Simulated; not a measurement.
According to r²SCAN+D4 in a plane-wave PAW code, Se in the trigonal Se type structure (P3_121) relaxes to a = 4.359 Å, c = 5.015 Å. Se has 2 nearest neighbours from 2.38 Å (bent).

The Kohn–Sham gap is 1.16 eV (indirect). The valence maximum lies on the L–H line, 27 % of the way from L and the conduction minimum at H (2 equivalent valleys).

Measured, for comparison: gap (eV) 1.95 [optical gap; temperature not stated; as given in Hadeel Moustafa, Jiban Kangsabanik, Fabian Bertoldo et al., Physical Review Materials (2024), arXiv:2306.05092] against 1.16 (no spin–orbit coupling). The calculation is for a static lattice.

The cell was relaxed with r²SCAN+D4 under the symmetry of its start. Spin–orbit coupling is left out wherever it is not named.

Potentials: the later of the program's two PAW sets.
